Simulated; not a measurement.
**CHB (triplet): one geometry, many settings at distance B1–C2 = 1.621 Å**

Aim: run CHB (triplet) at one geometry under a spread of methods and options, and see what each costs and gives.

Computed with an electronic-structure code, Gaussian basis. Level: the settings change from run to run.

25 further runs of the same task are left out: 2 for a mislabelled method, 1 for a known fault of the program, 18 that didn't finish, 4 set aside as unsound or not needed.

**1. The geometry**

The geometry derives from a PBE0/def2-TZVP stationary point (not a proven minimum). One bond is set to the value named and the two fragments are kept rigid.

3 atoms, charge 0, spin multiplicity 3.

Atoms are counted from 1 here; the program's logs count them from 0.

Bond lengths: B1–C2 1.621 Å, C2–H3 1.071 Å. Angles: B1–C2–H3 180.0°.

**2. CCSD on ROHF/6-31G**

in.yaml

```yaml
crystal:
  periodic: [false, false, false]
  atoms:
    - {symbol: B, position_ang: [0.000000, 0.000000, 1.437601]}
    - {symbol: C, position_ang: [0.000000, 0.000000, -0.183399]}
    - {symbol: H, position_ang: [0.000000, 0.000000, -1.254201]}
basis:
  gaussian: {orbitals: 6-31G}
magnetization: {spin_polarized: false, initial_magnetization: 2}
correlation: {method: ccsd, electrons: outside_noble_gas}
output: {forces: true}
```

Run with:

```sh
$ dft run in.yaml --threads 1 --pin off --events-out ev --progress --plain --max-ram 2393MiB
```

The log of the run:

```text
Functional definition: HF
  name "HF"
  cite "Fock, Z. Phys. 61, 126 (1930) doi:10.1007/BF01340294"
  parent pbe
  exchange = exact_x
  correlation = 0
285 factors; integrals over basis functions are off by at most 2.7e-4 eV
mean field evaluation 1: about -1711.0806 eV, gradient 9.3e0 eV
mean field evaluation 2: about -1711.0821 eV, gradient 9.3e0 eV
mean field evaluation 4: about -1711.7891 eV, gradient 1.5e0 eV
mean field evaluation 8: about -1711.8154 eV, gradient 4.0e-5 eV
mean field evaluation 16: about -1711.8143 eV, gradient 7.3e-2 eV
mean field evaluation 32: about -1703.0417 eV, gradient 4.9e-5 eV
mean field evaluation 64: about -1703.0417 eV, gradient 5.6e-2 eV
mean field evaluation 96: about -1703.0266 eV, gradient 6.8e-1 eV
mean field evaluation 128: about -1706.0089 eV, gradient 1.9e0 eV
mean field evaluation 160: about -1710.8265 eV, gradient 1.5e-2 eV
mean field -1711.81537501 eV, -62.9080547215 hartree, gradient 8.7e-7 eV, S^2 2.000000; 10 other end points of the search recorded, 0 dependent functions left out
mean field evaluation 192: about -1712.0883 eV, gradient 1.2e-1 eV
mean field evaluation 224: about -1710.0022 eV, gradient 8.3e0 eV
determinant -1711.81537501 eV, -62.9080547215 hartree, with singles and doubles -1715.16035631 eV, -63.0309805168 hartree
determinant -1710.82654596 eV, -62.8717159241 hartree, with singles and doubles -1714.90128213 eV, -63.0214597163 hartree
determinant -1704.96716716 eV, -62.6563877248 hartree, with singles and doubles -1709.72720886 eV, -62.8313160308 hartree
determinant -1703.04172965 eV, -62.5856292016 hartree, with singles and doubles -1708.41141850 eV, -62.7829616270 hartree
determinant -1711.81537501 eV, -62.9080547215 hartree, with singles and doubles -1715.16031827 eV, -63.0309791192 hartree
determinant -1710.82654596 eV, -62.8717159241 hartree, with singles and doubles -1714.90973460 eV, -63.0217703392 hartree
2 core orbitals not correlated: weight in the atoms' cores, before any rotation towards them, 1.000 or more for the frozen orbitals, at most 0.000 for the correlated occupied ones
reference -1711.81537501 eV, -62.9080547215 hartree; 5, 3 occupied and 13, 15 virtual orbitals, 285 factors
second order -2.33412431 eV of doubles, -0.09662506 eV of singles
cycle   1  -3.34494663 eV  change   -3.4e-6 eV  update   2.9e-6
cycle   2  -3.34494819 eV  change   -1.6e-6 eV  update   1.9e-6
cycle   3  -3.34494810 eV  change    9.1e-8 eV  update   8.0e-7
the calculation of the forces begins
Total energy: -1715.16032311 eV, -63.0309792969 hartree
Atom 0 at     0.000000     0.000000     1.437601 Å, force     0.000000     0.000000    -1.237793 eV/Å
Atom 1 at     0.000000     0.000000    -0.183399 Å, force    -0.000000     0.000000     2.121815 eV/Å
Atom 2 at     0.000000     0.000000    -1.254201 Å, force    -0.000000     0.000000    -0.884022 eV/Å
Dipole moment:    -0.000000    -0.000000    -0.463086 e Å
```

Run time: 0.6 s. Hardware: 1 thread of Arm Neoverse V2, shared host.

From the report: correlation -3.3449 eV; T1 0.028; largest double amplitude 0.10.

**3. MP2 on ROHF/def2-SVP**

Changes to in.yaml since step 2:

```diff
@@ -7,5 +7,4 @@
 basis:
-  gaussian: {orbitals: 6-31G}
+  gaussian: {orbitals: def2-SVP}
 magnetization: {spin_polarized: false, initial_magnetization: 2}
-correlation: {method: ccsd, electrons: outside_noble_gas}
-output: {forces: true}
+correlation: {method: mp2, electrons: all}
```

The command is unchanged.

The log of the run:

```text
Functional definition: HF
  name "HF"
  cite "Fock, Z. Phys. 61, 126 (1930) doi:10.1007/BF01340294"
  parent pbe
  exchange = exact_x
  correlation = 0
345 factors; integrals over basis functions are off by at most 1.1e-3 eV
mean field evaluation 1: about -1710.0936 eV, gradient 1.0e1 eV
mean field evaluation 2: about -1710.0942 eV, gradient 1.0e1 eV
mean field evaluation 4: about -1710.8959 eV, gradient 1.6e0 eV
mean field evaluation 8: about -1710.9208 eV, gradient 6.1e-5 eV
mean field evaluation 16: about -1710.0116 eV, gradient 2.7e-2 eV
mean field evaluation 32: about -1704.2733 eV, gradient 7.4e-1 eV
mean field evaluation 64: about -1704.2786 eV, gradient 1.2e-2 eV
mean field -1710.92082840 eV, -62.8751807400 hartree, gradient 9.1e-7 eV, S^2 2.000000; 10 other end points of the search recorded, 0 dependent functions left out
mean field evaluation 96: about -1711.2009 eV, gradient 1.3e0 eV
mean field evaluation 128: about -1709.2907 eV, gradient 8.0e0 eV
reference -1710.92082840 eV, -62.8751807400 hartree; 7, 5 occupied and 26, 28 virtual orbitals, 345 factors
second order -3.93069023 eV of doubles, -0.11268708 eV of singles
Total energy: -1714.96420571 eV, -63.0237721154 hartree
```

Run time: 0.42 s. Hardware: 1 thread of Arm Neoverse V2, shared host.

**4. MP2 on UHF/6-31G**

Changes to in.yaml since step 3:

```diff
@@ -7,4 +7,4 @@
 basis:
-  gaussian: {orbitals: def2-SVP}
-magnetization: {spin_polarized: false, initial_magnetization: 2}
-correlation: {method: mp2, electrons: all}
+  gaussian: {orbitals: 6-31G}
+magnetization: {spin_polarized: true, initial_magnetization: 2}
+correlation: {method: mp2, electrons: outside_noble_gas}
```

The command is unchanged.

The log of the run:

```text
Functional definition: HF
  name "HF"
  cite "Fock, Z. Phys. 61, 126 (1930) doi:10.1007/BF01340294"
  parent pbe
  exchange = exact_x
  correlation = 0
285 factors; integrals over basis functions are off by at most 2.7e-4 eV
mean field evaluation 1: about -1711.2418 eV, gradient 7.3e0 eV
mean field evaluation 2: about -1711.2435 eV, gradient 7.3e0 eV
mean field evaluation 4: about -1711.9876 eV, gradient 9.7e-1 eV
mean field evaluation 8: about -1712.0123 eV, gradient 8.2e-3 eV
mean field evaluation 16: about -1712.0883 eV, gradient 1.2e-1 eV
mean field evaluation 32: about -1710.9334 eV, gradient 6.1e-1 eV
mean field evaluation 64: about -1711.2687 eV, gradient 4.7e-1 eV
mean field -1712.08999177 eV, -62.9181467014 hartree, gradient 1.9e-6 eV, S^2 2.290528; 12 other end points of the search recorded, 0 dependent functions left out
2 core orbitals not correlated: weight in the atoms' cores, before any rotation towards them, 1.000 or more for the frozen orbitals, at most 0.000 for the correlated occupied ones
reference -1712.08999177 eV, -62.9181467014 hartree; 5, 3 occupied and 13, 15 virtual orbitals, 285 factors
second order -2.11003188 eV of doubles, -0.00000000 eV of singles
Total energy: -1714.20002366 eV, -62.9956889429 hartree
```

It took 0.18 s on 1 thread of Arm Neoverse V2, shared host.

From the report: ⟨S²⟩ of the determinant 2.291 (pure triplet: 2.00).

**5. BCCD on UHF/6-31G**

Changes to in.yaml since step 4:

```diff
@@ -9,2 +9,2 @@
 magnetization: {spin_polarized: true, initial_magnetization: 2}
-correlation: {method: mp2, electrons: outside_noble_gas}
+correlation: {method: bccd, electrons: all}
```

Launched as before.

The log of the run:

```text
Functional definition: HF
  name "HF"
  cite "Fock, Z. Phys. 61, 126 (1930) doi:10.1007/BF01340294"
  parent pbe
  exchange = exact_x
  correlation = 0
285 factors; integrals over basis functions are off by at most 2.7e-4 eV
mean field evaluation 1: about -1711.2418 eV, gradient 7.3e0 eV
mean field evaluation 2: about -1711.2435 eV, gradient 7.3e0 eV
mean field evaluation 4: about -1711.9876 eV, gradient 9.7e-1 eV
mean field evaluation 8: about -1712.0123 eV, gradient 8.2e-3 eV
mean field evaluation 16: about -1712.0883 eV, gradient 1.2e-1 eV
mean field evaluation 32: about -1712.0123 eV, gradient 7.5e-4 eV
mean field evaluation 64: about -1712.0702 eV, gradient 8.5e-1 eV
mean field evaluation 96: about -1710.0020 eV, gradient 8.3e0 eV
mean field evaluation 128: about -1707.4400 eV, gradient 6.0e0 eV
mean field evaluation 160: about -1710.9495 eV, gradient 9.7e-4 eV
mean field evaluation 192: about -1712.0900 eV, gradient 1.0e-3 eV
mean field evaluation 224: about -1705.5327 eV, gradient 1.1e1 eV
mean field evaluation 256: about -1710.8591 eV, gradient 5.8e-2 eV
mean field evaluation 288: about -1709.3628 eV, gradient 3.2e-4 eV
mean field evaluation 320: about -1710.9455 eV, gradient 1.7e-1 eV
mean field evaluation 352: about -1700.8680 eV, gradient 1.5e1 eV
mean field evaluation 384: about -1710.9495 eV, gradient 1.6e-6 eV
mean field evaluation 416: about -1712.0123 eV, gradient 1.2e-2 eV
mean field evaluation 448: about -1702.4075 eV, gradient 3.9e-4 eV
mean field evaluation 480: about -1709.3637 eV, gradient 4.5e-2 eV
mean field evaluation 512: about -1702.4075 eV, gradient 7.9e-4 eV
mean field evaluation 544: about -1710.8772 eV, gradient 3.1e-2 eV
mean field -1712.08999177 eV, -62.9181467014 hartree, gradient 1.9e-6 eV, S^2 2.290528; 16 other end points of the search recorded, 0 dependent functions left out
determinant -1712.08999177 eV, -62.9181467014 hartree, with singles and doubles -1715.19473225 eV, -63.0322438095 hartree
determinant -1711.27370160 eV, -62.8881485908 hartree, with singles and doubles -1714.94908513 eV, -63.0232164442 hartree
determinant -1710.94946490 eV, -62.8762331118 hartree, with singles and doubles -1714.96276396 eV, -63.0237191322 hartree
determinant -1710.88069350 eV, -62.8737058094 hartree, with singles and doubles -1714.98364817 eV, -63.0244866126 hartree
determinant -1710.85918583 eV, -62.8729154171 hartree, with singles and doubles -1714.97918777 eV, -63.0243226961 hartree
determinant -1709.36280099 eV, -62.8179242888 hartree, with singles and doubles -1711.93681316 eV, -62.9125174910 hartree
determinant -1712.08999177 eV, -62.9181467014 hartree, with singles and doubles -1715.21799317 eV, -63.0330986324 hartree
determinant -1711.27370160 eV, -62.8881485908 hartree, with singles and doubles -1714.99529496 eV, -63.0249146243 hartree
determinant -1710.94946490 eV, -62.8762331118 hartree, with singles and doubles -1714.99484532 eV, -63.0248981003 hartree
determinant -1710.88069350 eV, -62.8737058094 hartree, with no singles and doubles
determinant -1710.85918583 eV, -62.8729154171 hartree, with singles and doubles -1714.98525445 eV, -63.0245456421 hartree
reference -1712.08999177 eV, -62.9181467014 hartree; 7, 5 occupied and 13, 15 virtual orbitals, 285 factors
second order -2.17338374 eV of doubles, -0.00000000 eV of singles
cycle   1  -3.19730994 eV  change   -6.9e-2 eV  update   3.0e-2
cycle   2  -3.14467434 eV  change    5.3e-2 eV  update   1.4e-2
cycle   3  -3.12131249 eV  change    2.3e-2 eV  update   7.2e-3
cycle   4  -3.11906098 eV  change    2.3e-3 eV  update   3.7e-3
cycle   5  -3.12132850 eV  change   -2.3e-3 eV  update   2.5e-3
cycle   6  -3.12276912 eV  change   -1.4e-3 eV  update   1.9e-3
cycle   7  -3.12319500 eV  change   -4.3e-4 eV  update   1.5e-3
cycle   8  -3.12364531 eV  change   -4.5e-4 eV  update   1.3e-3
cycle   9  -3.12394880 eV  change   -3.0e-4 eV  update   1.2e-3
cycle  10  -3.12439022 eV  change   -4.4e-4 eV  update   1.0e-3
cycle  11  -3.12493752 eV  change   -5.5e-4 eV  update   8.5e-4
cycle  12  -3.12556059 eV  change   -6.2e-4 eV  update   6.7e-4
cycle  13  -3.12522148 eV  change    3.4e-4 eV  update   4.6e-4
cycle  14  -3.12506880 eV  change    1.5e-4 eV  update   2.6e-4
cycle  15  -3.12505337 eV  change    1.5e-5 eV  update   1.8e-4
cycle  16  -3.12489287 eV  change    1.6e-4 eV  update   1.0e-4
cycle  17  -3.12470299 eV  change    1.9e-4 eV  update   4.6e-5
cycle  18  -3.12476296 eV  change   -6.0e-5 eV  update   2.6e-5
cycle  19  -3.12477458 eV  change   -1.2e-5 eV  update   1.1e-5
cycle  20  -3.12477538 eV  change   -8.1e-7 eV  update   5.9e-6
cycle  21  -3.12478425 eV  change   -8.9e-6 eV  update   3.5e-6
cycle  22  -3.12478540 eV  change   -1.2e-6 eV  update   2.1e-6
Total energy: -1715.21477718 eV, -63.0329804470 hartree
```

It took 3.3 s on 1 thread of Arm Neoverse V2, shared host.

From the report: ⟨S²⟩ of the determinant 2.291 (pure triplet: 2.00); correlation -3.1248 eV; largest double amplitude 0.10.

**6. CCSD(T) on UHF/6-31++G****

Changes to in.yaml since step 5:

```diff
@@ -7,4 +7,4 @@
 basis:
-  gaussian: {orbitals: 6-31G}
+  gaussian: {orbitals: "6-31++G**"}
 magnetization: {spin_polarized: true, initial_magnetization: 2}
-correlation: {method: bccd, electrons: all}
+correlation: {method: ccsd_t, electrons: valence}
```

The command is unchanged.

The log of the run:

```text
Functional definition: HF
  name "HF"
  cite "Fock, Z. Phys. 61, 126 (1930) doi:10.1007/BF01340294"
  parent pbe
  exchange = exact_x
  correlation = 0
393 factors; integrals over basis functions are off by at most 7.2e-4 eV
mean field evaluation 1: about -1711.6538 eV, gradient 9.8e0 eV
mean field evaluation 2: about -1711.6561 eV, gradient 9.8e0 eV
mean field evaluation 4: about -1712.6452 eV, gradient 1.6e0 eV
mean field evaluation 8: about -1712.6911 eV, gradient 8.2e-4 eV
mean field evaluation 16: about -1712.7500 eV, gradient 3.9e-2 eV
mean field evaluation 32: about -1712.6911 eV, gradient 4.1e-3 eV
mean field evaluation 64: about -1712.5223 eV, gradient 1.7e0 eV
mean field evaluation 96: about -1711.5684 eV, gradient 4.6e-3 eV
mean field evaluation 128: about -1704.6954 eV, gradient 7.9e0 eV
mean field evaluation 160: about -1711.5185 eV, gradient 1.3e-2 eV
mean field evaluation 192: about -1711.8279 eV, gradient 1.0e0 eV
mean field evaluation 224: about -1711.5670 eV, gradient 8.9e-2 eV
mean field evaluation 256: about -1711.5162 eV, gradient 9.2e-1 eV
mean field evaluation 288: about -1712.6910 eV, gradient 3.4e-2 eV
mean field evaluation 320: about -1711.8480 eV, gradient 7.7e-1 eV
mean field evaluation 352: about -1710.1080 eV, gradient 5.2e-3 eV
mean field evaluation 384: about -1705.5884 eV, gradient 9.2e-4 eV
mean field evaluation 416: about -1710.1080 eV, gradient 4.9e-3 eV
mean field evaluation 448: about -1709.1633 eV, gradient 1.7e-1 eV
mean field -1712.75013182 eV, -62.9424064008 hartree, gradient 2.2e-6 eV, S^2 2.265909; 12 other end points of the search recorded, 0 dependent functions left out
determinant -1712.75013182 eV, -62.9424064008 hartree, with singles and doubles -1717.43162365 eV, -63.1144480520 hartree
determinant -1711.88393458 eV, -62.9105742390 hartree, with singles and doubles -1716.88680643 eV, -63.0944263885 hartree
determinant -1711.56838915 eV, -62.8989781584 hartree, with singles and doubles -1716.90955056 eV, -63.0952622201 hartree
determinant -1711.54579944 eV, -62.8981480022 hartree, with singles and doubles -1716.97216117 eV, -63.0975631176 hartree
determinant -1711.51851585 eV, -62.8971453486 hartree, with singles and doubles -1716.95036766 eV, -63.0967622206 hartree
determinant -1710.10800835 eV, -62.8453101541 hartree, with singles and doubles -1714.17020666 eV, -62.9945931885 hartree
determinant -1712.75013182 eV, -62.9424064008 hartree, with singles and doubles -1717.46303680 eV, -63.1156024641 hartree
determinant -1711.88393458 eV, -62.9105742390 hartree, with singles and doubles -1716.94901537 eV, -63.0967125250 hartree
determinant -1711.56838915 eV, -62.8989781584 hartree, with singles and doubles -1716.93758358 eV, -63.0962924144 hartree
determinant -1711.54579944 eV, -62.8981480022 hartree, with singles and doubles -1716.95864413 eV, -63.0970663753 hartree
determinant -1711.51851585 eV, -62.8971453486 hartree, with singles and doubles -1716.94916756 eV, -63.0967181179 hartree
determinant -1712.69105410 eV, -62.9402353345 hartree, with singles and doubles -1717.48331060 eV, -63.1163475127 hartree
2 core orbitals not correlated: weight in the atoms' cores, before any rotation towards them, 1.000 or more for the frozen orbitals, at most 0.000 for the correlated occupied ones
reference -1712.75013182 eV, -62.9424064008 hartree; 5, 3 occupied and 37, 39 virtual orbitals, 393 factors
second order -3.63222287 eV of doubles, -0.00000000 eV of singles
cycle   1  -4.71290548 eV  change   -5.0e-7 eV  update   3.6e-6
perturbative correction -0.15216648 eV, -0.0055920148 hartree
Total energy: -1717.61520378 eV, -63.1211944974 hartree
```

Run time: 5.5 s. Hardware: 1 thread of Arm Neoverse V2, shared host.

From the report: ⟨S²⟩ of the determinant 2.266 (pure triplet: 2.00); correlation -4.8651 eV; T1 0.086; largest double amplitude 0.05.

**7. CISDT/6-31G**

in.yaml

```yaml
crystal:
  periodic: [false, false, false]
  atoms:
    - {symbol: B, position_ang: [0.000000, 0.000000, 1.437601]}
    - {symbol: C, position_ang: [0.000000, 0.000000, -0.183399]}
    - {symbol: H, position_ang: [0.000000, 0.000000, -1.254201]}
basis:
  gaussian: {orbitals: 6-31G}
magnetization: {spin_polarized: false, initial_magnetization: 2}
correlation: {active_space: {ras: {orbitals: [5, 2, 13], electrons: 12, max_holes: 3, max_particles: 3}, fixed_orbitals: true}}
accuracy: high
```

Launched as before.

The log of the run:

```text
Functional definition: HF
  name "HF"
  cite "Fock, Z. Phys. 61, 126 (1930) doi:10.1007/BF01340294"
  parent pbe
  exchange = exact_x
  correlation = 0
462 factors; integrals over basis functions are off by at most 3.1e-9 eV
mean field evaluation 1: about -1711.0806 eV, gradient 9.3e0 eV
mean field evaluation 2: about -1711.0822 eV, gradient 9.3e0 eV
mean field evaluation 4: about -1711.7891 eV, gradient 1.5e0 eV
mean field evaluation 8: about -1711.8154 eV, gradient 4.0e-5 eV
mean field evaluation 16: about -1710.8219 eV, gradient 6.9e-1 eV
mean field evaluation 32: about -1703.0418 eV, gradient 9.5e-9 eV
mean field evaluation 64: about -1703.0276 eV, gradient 1.2e0 eV
mean field -1711.81538791 eV, -62.9080551955 hartree, gradient 2.3e-8 eV, S^2 2.000000; 10 other end points of the search recorded, 0 dependent functions left out
reference -1711.81538791 eV, -62.9080551955 hartree; 7, 5 occupied and 13, 15 virtual orbitals, 462 factors
state -1715.16115497 eV, -63.0310098673 hartree
Total energy: -1715.16115497 eV, -63.0310098673 hartree
```

Wall time 6 s (1 thread of Arm Neoverse V2, shared host).

From the report: 216,152 determinants.

**8. All runs side by side**

Where basis and cores are those of an earlier FCI/6-31G run (-1715.2700 eV), and the state is the same kind, the miss against it is given.

| level | correlated | functions | energy (eV) | from FCI (meV) | time |
| --- | --- | --- | --- | --- | --- |
| CCSD on ROHF/6-31G | outside noble gas | 20 | -1715.1603 | 109.7 | 0.6 s |
| MP2 on ROHF/def2-SVP | all | 33 | -1714.9642 |  | 0.42 s |
| MP2 on UHF/6-31G | outside noble gas | 20 | -1714.2000 | 1069.9 | 0.18 s |
| BCCD on UHF/6-31G | all | 20 | -1715.2148 |  | 3.3 s |
| CCSD(T) on UHF/6-31++G** | valence | 44 | -1717.6152 |  | 5.5 s |
| CISDT/6-31G | all | 20 | -1715.1612 |  | 6 s |

**9. What came out**

| quantity | value |
| --- | --- |
| runs | 6 |
| quickest | MP2 on UHF/6-31G, 0.18 s |
| slowest | CISDT/6-31G, 6 s |

What this shows: Total energies in different bases, with other cores or another treatment of relativity can't be set against each other. CISDT/6-31G took 34 times as long as MP2 on UHF/6-31G; the jobs differ in more than the method. Among the correlated runs with a miss given, it spans +110 to +1070 meV.
